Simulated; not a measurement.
BeS (zinc blende, F-43m), PBEsol in a plane-wave PAW code, all energies at zero smearing, with the estimated change up to a 700 eV cutoff added, with one set of potentials and settings (totals compare only within such a set). Cell of 2 atoms (1 Be, 1 S): -977.445 eV.

| element | reference phase | E (eV/atom) |
|---|---|---|
| Be | P6_3/mmc, 2 atoms in the cell | -90.3485 |
| S | Fddd, 32 atoms in the cell | -884.8925 |

Formation energy per atom, worked out: (-977.445 − 1×(-90.3485) − 1×(-884.8925))/2 = -1.102 eV/atom (-106 kJ per mol of atoms), at 0 K, without zero-point energy or fitted corrections.

Measured, for comparison: ΔH_f (eV/atom) -1.21 [room temperature; 298 K; as given in Yubo Zhang, Daniil A. Kitchaev, Julia Yang et al., npj Computational Materials (2018), doi:10.1038/s41524-018-0065-z] against -1.10. The calculation is for a static lattice.

Symmetry was held in the PBEsol relaxation. The references are the lowest solids computed at this level, not always the standard phases.

Potentials: the earlier of the program's two PAW sets. The files were generated under PBE; for other functionals the program regenerates the frozen cores, and for LDA and PBEsol the local potential too.
